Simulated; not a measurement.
How far a parabola holds: energy against volume of rock-salt NaBr

System: rock-salt NaBr. Method: PBEsol (plane waves, PAW). Numerical settings: plane-wave cutoff 520 eV, 10×10×10 k mesh, Fermi–Dirac smearing 0.01 eV, scalar-relativistic PAW data made under PBE. The cell has no free parameter but its volume, all volumes share cutoff and mesh, and the runs aren't spin-polarised. Energies are free energies at the run's smearing, counted from the lowest row; static lattice.

| V (Å³/atom) | E (meV/atom) |
|---|---|
| 24.990 | 3.01 |
| 25.511 | 0.72 |
| 26.031 | 0.00 |
| 26.552 | 0.67 |
| 27.073 | 2.60 |
| 27.593 | ? |

Taking a parabola for E over the 5 complete rows: With u = V - 26.0, the rows have u = -1.0100, -0.4890, 0.0310, 0.5520, 1.0730. Least squares gives E = 0.004 - 0.3302·u + 2.5889·u². Residuals (row less fit): 0.032, -0.065, 0.004, 0.059, -0.030; standard error 0.069 (degrees of freedom: 2). The fitted curve has its minimum at V = 26.1, where E = -0.01. Its curvature is d²E/dV² = 2 × 2.5889 meV/Å⁶, so B = V0·d²E/dV² × 0.1602 = 21.6 GPa.

Task: Predict the withheld E at V = 27.593 from the fit, and compare with the calculation.

Result: u = 1.5930, so E = 0.004 - 0.3302 × 1.5930 + 2.5889 × 1.5930² = 6.048 meV/atom. The calculation gives 5.63 meV/atom, 0.418 meV/atom below the prediction (7.4 % of the range of E over all six rows, the withheld one included). The row lies outside the fitted rows, so this is an extrapolation. From the scatter of the fitted rows alone, a prediction at this place has a standard error of 0.164 meV/atom, so the miss is 2.5 times that.

The residuals are curvature that a parabola lacks, not noise. A solid that stiffens under compression and softens on expansion lies above the parabola at the compressed end and under it at the expanded end, as this row does. A third-order Birch-Murnaghan fit to the whole scan has B0 = 21.5 GPa. Only scans are tabulated whose curvature falls smoothly with volume, and where the parabola meets the shown rows within 5 % of their range and misses the end by 0.1 meV or more.

Measured, for comparison: bulk modulus 22.6 GPa (4 K, no zero-point or thermal correction; as tabulated in Doll and Stoll (1998), arXiv:cond-mat/9801031). Computed less measured: bulk modulus -4.9 %.
